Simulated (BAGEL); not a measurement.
# HOF (hypofluorous acid): HF/3-21G (density fitting with cc-pvqz-jkfit)

Aim: the energy change on altering one bond length of HOF (hypofluorous acid) at HF/3-21G (density fitting with cc-pvqz-jkfit), from 2 runs. 

The results are computed with BAGEL 1.2.2.

7 further runs of the same task are left out: 7 set aside as unsound or not needed.

**Experimental background.**

From NIST CCCBDB; in doubt, as an older value, an estimate or one at odds with other calculations, for the gas: dipole moment 2.23 D.

How close the calculation comes is told below.

## 1. The system as given

HOF: 3 atoms, total charge 0, spin state singlet. SMILES: `OF`. Geometry: relaxed at PBE0-D4/def2-TZVP.

Bond lengths: O1–F2 1.406 Å, O1–H3 0.969 Å. Angles: F2–O1–H3 99.1°.

## 2. A single-point energy at HF/3-21G (density fitting with cc-pvqz-jkfit)

Input file calc.json:

```json
{ "bagel": [

{
  "title": "molecule",
  "basis": "3-21g",
  "df_basis": "cc-pvqz-jkfit",
  "angstrom": true,
  "geometry": [
    { "atom": "O", "xyz": [    0.430590,   -0.210340,    0.216330 ] },
    { "atom": "F", "xyz": [   -0.221910,    1.014620,   -0.010980 ] },
    { "atom": "H", "xyz": [   -0.208690,   -0.804280,   -0.205350 ] }
  ]
},
{ "title": "hf" },
{ "title": "print", "file": "orbitals.molden", "orbitals": true }

]}
```

The run is started by

```
$ BAGEL_NUM_THREADS=1 BAGEL calc.json > calc.out
```

Log:

```text
* using 1 threads per process

  ===============================================================
  ===============================================================

  *** Geometry ***

  { "atom" : "O", "xyz" : [      0.813697,     -0.397485,      0.408804 ] },
  { "atom" : "F", "xyz" : [     -0.419349,      1.917354,     -0.020749 ] },
  { "atom" : "H", "xyz" : [     -0.394367,     -1.519869,     -0.388055 ] },

  Number of auxiliary basis functions:      263

  Since a DF basis is specified, we compute 2- and 3-index integrals:
    o Being stored without compression. Storage requirement is 0.001 GB

  Number of basis functions:       20
  Number of electrons      :       18

    * METHOD: MOLECULE                             0.03

  *** RHF ***

  === Nuclear Repulsion ===
    34.0627011079

      * DIIS with orbital gradients will be used.

  === RHF iteration (3-21g) ===
      0       -173.76928950          0.02809174           0.00
      1       -173.79616166          0.01051972           0.00
      2       -173.79939057          0.00308734           0.00
      3       -173.79973959          0.00112066           0.00
      4       -173.79978835          0.00027604           0.00
      5       -173.79979517          0.00006988           0.00
      6       -173.79979580          0.00002669           0.00
      7       -173.79979591          0.00000910           0.00
      8       -173.79979592          0.00000279           0.00
      9       -173.79979592          0.00000137           0.00
     10       -173.79979592          0.00000052           0.00
     11       -173.79979592          0.00000018           0.00
     12       -173.79979592          0.00000004           0.00
     13       -173.79979592          0.00000002           0.00
     14       -173.79979592          0.00000001           0.00
    * SCF iteration converged.

    * Permanent dipole moment:
           (    0.442639,     0.760569,     0.330715) a.u.

    * METHOD: HF                                   0.06

    * METHOD: PRINT                                0.00

  ===============================================================
```

It took 0.26 s on 1 thread of Arm Neoverse V2, shared host.

## 3. The distorted shape

Input file calc.json:

```json
{ "bagel": [

{
  "title": "molecule",
  "basis": "3-21g",
  "df_basis": "cc-pvqz-jkfit",
  "angstrom": true,
  "geometry": [
    { "atom": "O", "xyz": [       0.526465,      -0.121265,       0.279571 ] },
    { "atom": "F", "xyz": [      -0.126035,       1.103695,       0.052261 ] },
    { "atom": "H", "xyz": [      -0.208690,      -0.804280,      -0.205350 ] }
  ]
},

{
  "title": "hf"
},

{
  "title": "print",
  "file": "orbitals.molden",
  "orbitals": true
}

]}
```

The run is started by

```
$ BAGEL_NUM_THREADS=1 BAGEL calc.json > calc.out
```

Log:

```text
* using 1 threads per process

  ===============================================================
  ===============================================================

  *** Geometry ***

  { "atom" : "O", "xyz" : [      0.994875,     -0.229158,      0.528313 ] },
  { "atom" : "F", "xyz" : [     -0.238172,      2.085681,      0.098759 ] },
  { "atom" : "H", "xyz" : [     -0.394367,     -1.519869,     -0.388055 ] },

  Number of auxiliary basis functions:      263

  Since a DF basis is specified, we compute 2- and 3-index integrals:
    o Being stored without compression. Storage requirement is 0.001 GB

  Number of basis functions:       20
  Number of electrons      :       18

    * METHOD: MOLECULE                             0.03

  *** RHF ***

  === Nuclear Repulsion ===
    33.3609564735

      * DIIS with orbital gradients will be used.

  === RHF iteration (3-21g) ===
      0       -173.75205427          0.02947951           0.00
      1       -173.78199584          0.01153803           0.00
      2       -173.78608151          0.00341270           0.00
      3       -173.78658084          0.00140999           0.00
      4       -173.78666529          0.00034267           0.00
      5       -173.78667495          0.00007067           0.00
      6       -173.78667553          0.00002721           0.00
      7       -173.78667564          0.00000997           0.00
      8       -173.78667566          0.00000324           0.00
      9       -173.78667566          0.00000156           0.00
     10       -173.78667566          0.00000065           0.00
     11       -173.78667566          0.00000023           0.00
     12       -173.78667566          0.00000006           0.00
     13       -173.78667566          0.00000002           0.00
     14       -173.78667566          0.00000001           0.00
    * SCF iteration converged.

    * Permanent dipole moment:
           (    0.462045,     0.796126,     0.345459) a.u.

    * METHOD: HF                                   0.06

    * METHOD: PRINT                                0.00

  ===============================================================
```

Wall time 0.26 s (1 thread of Arm Neoverse V2, shared host).

## 4. Outcome

At HF/3-21G (density fitting with cc-pvqz-jkfit):

```
                                                         quantity          value
                                        first shape: total energy  -173.79980 Eh
                                       first shape: dipole moment         2.39 D
                                         first shape: HOMO energy      -14.13 eV
                                         first shape: LUMO energy        5.86 eV
                                       first shape: HOMO–LUMO gap       19.99 eV
                                    distorted shape: total energy  -173.78668 Eh
                                   distorted shape: dipole moment         2.50 D
                                     distorted shape: HOMO energy      -14.01 eV
                                     distorted shape: LUMO energy        4.96 eV
                                   distorted shape: HOMO–LUMO gap       18.97 eV
energy change with the O1–H3 bond stretched from 0.969 to 1.115 Å       0.357 eV
```

**Reading.** With the O1–H3 bond stretched from 0.969 to 1.115 Å the energy rises by 0.36 eV (8.2 kcal/mol). The first shape isn't relaxed at this level, so the change isn't measured from a minimum. Experiment gives 2.23 D for the dipole moment (NIST CCCBDB; in doubt, as an older value, an estimate or one at odds with other calculations), so the computed value is 0.16 D (7 %) too high.
